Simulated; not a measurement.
Chalcopyrite CdSiAs2 (cell taken from a computed entry) was calculated with PBEsol (plane waves, PAW).

Settings: plane-wave cutoff 520 eV, 8×8×8 k mesh, Fermi–Dirac smearing 0.01 eV, scalar-relativistic PAW data made under PBE.

Cell (relaxed with PBEsol):

```cif
data_As4Cd2Si2
_chemical_formula_sum 'Cd2 Si2 As4'
_space_group_name_H-M_alt 'P 1'
_space_group_IT_number 1
_cell_length_a 6.87691
_cell_length_b 6.87691
_cell_length_c 6.87691
_cell_angle_alpha 129.413
_cell_angle_beta 129.413
_cell_angle_gamma 74.346
loop_
_space_group_symop_operation_xyz
  'x, y, z'
loop_
_atom_site_label
_atom_site_type_symbol
_atom_site_fract_x
_atom_site_fract_y
_atom_site_fract_z
_atom_site_occupancy
Cd1 Cd 0.75000 0.25000 0.50000 1
Cd2 Cd 0.00000 0.00000 0.00000 1
Si1 Si 0.25000 0.75000 0.50000 1
Si2 Si 0.50000 0.50000 0.00000 1
As1 As 0.58776 0.12500 0.96276 1
As2 As 0.87500 0.83776 0.46276 1
As3 As 0.16224 0.62500 0.03724 1
As4 As 0.37500 0.41224 0.53724 1
```

Estimate the band gap that the calculation returns.


- band gap: 0.60 eV

Measured, for comparison: band gap 1.55 eV (temperature not stated, no zero-point or thermal correction, direct, our sources range from 1.55 to 1.60; as tabulated in Rashkeev et al. (1999), arXiv:cond-mat/9809378).

Spin–orbit coupling is not included.

Static lattice: no zero-point or thermal effects.

Cost on a shared machine: roughly 4 core-minutes.
